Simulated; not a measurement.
Rock-salt EuSe was calculated with PBE-D3(BJ) (plane waves, PAW).

Settings: plane-wave cutoff 520 eV, spin-polarised with parallel moments, scalar-relativistic PAW data made under PBE.

Cell (relaxed at this level):

```xyz
2
Lattice="0.0000 3.0049 3.0049 3.0049 0.0000 3.0049 3.0049 3.0049 0.0000" Properties=species:S:1:pos:R:3 pbc="T T T"
Eu     0.0000     0.0000     0.0000
Se     3.0049     3.0049     3.0049
```
Starting moments (μB, in the order of the record's atoms Eu Se): 7.0 0.0.

Question: What does this level give for the bulk modulus B0 and pressure derivative B′ of the bulk modulus?

Answer: 
- bulk modulus B0: 48.2 GPa
- pressure derivative B′ of the bulk modulus: 4.5

Measured, for comparison: bulk modulus 52 GPa (room temperature, not corrected to a static lattice; as tabulated in arXiv:1003.2039). Computed (rounded) less measured: bulk modulus -7 %.

Note: the magnetic order was assumed, not searched for or taken from measurement; the 4f shell is treated without U or exact exchange, so its levels and filling can be wrong; the volume lies 9 % below that of the published cell.

Spin–orbit coupling is not included.

Computed values are for the static lattice.
